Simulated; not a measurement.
## TiRh: computed property card

TiRh:
```
TiRh
1.0
    2.90017     0.00000     0.00000
    0.00000     2.90017     0.00000
    0.00000     0.00000     3.34246
Ti Rh
1 1
Cartesian
  1.45009   1.45009   1.67123
  0.00000   0.00000   0.00000
```

Space group P4/mmm (No. 123), L1₀ or tetragonal B2; conventional cell a = b = 2.900 Å, c = 3.342 Å, α = β = γ = 90.00°.

Method: the unnamed program at the LDA level (PAW). The cell and atoms are relaxed at this level. Other levels are named where they apply.

### Cell and energy

```json
{
  "volume_per_atom": "14.06 Å³",
  "density": "8.91 g/cm³",
  "Formation energy from the elements (no fitted shifts)": "-0.75 eV/atom"
}
```

### Electronic structure

```json
{
  "electronic_character": "metallic (no gap)",
  "Density of states at the Fermi level": "1.3 states/eV per atom (mean over ±0.08 eV)"
}
```

### Mechanics

```json
{
  "Bulk modulus (Birch–Murnaghan fit)": "224 GPa",
  "Pressure derivative B′": "4.4",
  "Elastic constants (relaxed ions, GPa)": "C11 = 314, C12 = 158, C13 = 195, C33 = 298, C44 = 60.4, C66 = 51.9",
  "mechanical_stability": "stable (all eigenvalues of C positive)",
  "hill_bulk_and_shear_moduli": "224 and 58.9 GPa",
  "Young's modulus": "163 GPa",
  "Poisson's ratio": "0.38",
  "debye_temperature_from_the_elastic_constants": "358 K"
}
```

### Phonons

```json
{
  "highest_zone_centre_frequency": "202 cm⁻¹",
  "zone_centre_stability": "no imaginary mode at Γ"
}
```

Measured values beside these (the calculation is for a static lattice, so differences also hold thermal and zero-point effects unless the basis says static lattice):

| quantity | measured | LDA | basis and source |
|---|---|---|---|
| ΔH_f (eV/atom) | -0.77 | -0.75 | room temperature; 298 K; as given in Amanda Wang, Ryan Kingsbury, Matthew McDermott et al., Scientific Reports (2021), doi:10.1038/s41598-021-94550-5 |

The workflow started from a Materials Project entry (that database holds measured and hypothetical structures alike); the Crystallography Open Database files this formula in space group No. 123, but the cells were not matched. Whether it is the stable phase at ambient conditions was not checked. The LDA relaxation kept the symmetry of its start. No spin polarisation was allowed. As this level gives no gap, shear constants depend on the k-mesh and smearing (Fermi–Dirac, 0.1 eV here). As this level gives no gap, phonon frequencies hold no LO–TO term and depend on the k-mesh and smearing (Fermi–Dirac, 0.1 eV here). Axis ratios of metals converge slowly with the k-mesh, so a and c are less sure than the volume. On the denser mesh and wider smearing of the elastic run this cell carries a stress of 0.5 GPa. The references are the lowest solids computed at this level, not always the standard phases. Spin–orbit coupling is left out wherever it is not named.

Potentials: the later of the program's two PAW sets.
